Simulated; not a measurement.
ZnS (zinc blende, F-43m), PBE (plane waves, PAW), all energies at zero smearing, with the estimated change up to a 700 eV cutoff added, with one set of potentials and settings (totals compare only within such a set). Cell of 2 atoms (1 S, 1 Zn): -4222.738 eV.

```tsv
element	reference phase	E (eV/atom)
S	Fddd, 32 atoms in the cell	-902.0599
Zn	C2/m, 3 atoms in the cell	-3319.0295
```

Formation energy per atom, worked out: (-4222.738 − 1×(-902.0599) − 1×(-3319.0295))/2 = -0.824 eV/atom (-80 kJ per mol of atoms), at 0 K, without zero-point energy or fitted corrections.

Measured, for comparison: ΔH_f (eV/atom) -1.07 [room temperature; 298 K; as given in Yubo Zhang, Daniil A. Kitchaev, Julia Yang et al., npj Computational Materials (2018), doi:10.1038/s41524-018-0065-z] against -0.82. The calculation is for a static lattice.

The PBE relaxation kept the symmetry of its start. The references are the lowest solids computed at this level, not always the standard phases.

Potentials: the later of the program's two PAW sets.
